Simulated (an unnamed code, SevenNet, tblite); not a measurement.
How well does each level of theory give the elastic constant C12 of rock-salt PbTe?

Reference value: 7 GPa (measured, temperature not stated, no zero-point or thermal correction; as tabulated in Oses et al. (2018), arXiv:1811.08464).

**Question.** What do GFN1-xTB, GFN2-xTB, SevenNet-0, SevenNet-l3i5, LDA, PBE, PBEsol, r²SCAN give, and how far is each from the reference?

**Answer.** 
```csv
level (code),value (GPa),cell (Å³/atom),difference (%)
GFN1-xTB (tblite),-16.0,30.47,-329
GFN2-xTB (tblite),7.2,31.02,+2.9
SevenNet-0 (SevenNet),7.4,35.40,+5.7
SevenNet-l3i5 (SevenNet),9.1,35.41,+30
LDA (unnamed code),4.5,32.46,-36
PBE (unnamed code),5.6,35.44,-20
PBEsol (unnamed code),4.4,33.43,-37
r²SCAN (unnamed code),6.1,34.88,-12.9
```

The reference's temperature isn't stated, so close values are not ranked against it. Off by more than 25 % (a bound picked here): GFN1-xTB (-329 %), SevenNet-l3i5 (+30 %), LDA (-36 %), PBEsol (-37 %).

The reference has no zero-point or thermal correction, while the calculations are for a static lattice, so the differences are not the levels' errors alone.  Density-functional levels without +SOC have no spin–orbit coupling. GFN1-xTB, GFN2-xTB: the method was fitted mainly to molecules. GFN1-xTB, GFN2-xTB: the run uses a supercell at the zone centre in place of a k mesh. Each level is taken at its own relaxed cell. Cutoffs differ between the levels. The unnamed code's density-functional and Hartree–Fock values are scalar-relativistic unless marked +SOC, with PAW data made under PBE.

Machine-learned potentials (SevenNet-0, SevenNet-l3i5) are trained on DFT data, which may include these solids.

Differences are worked out from the printed values.

The unnamed code is a first-principles code.
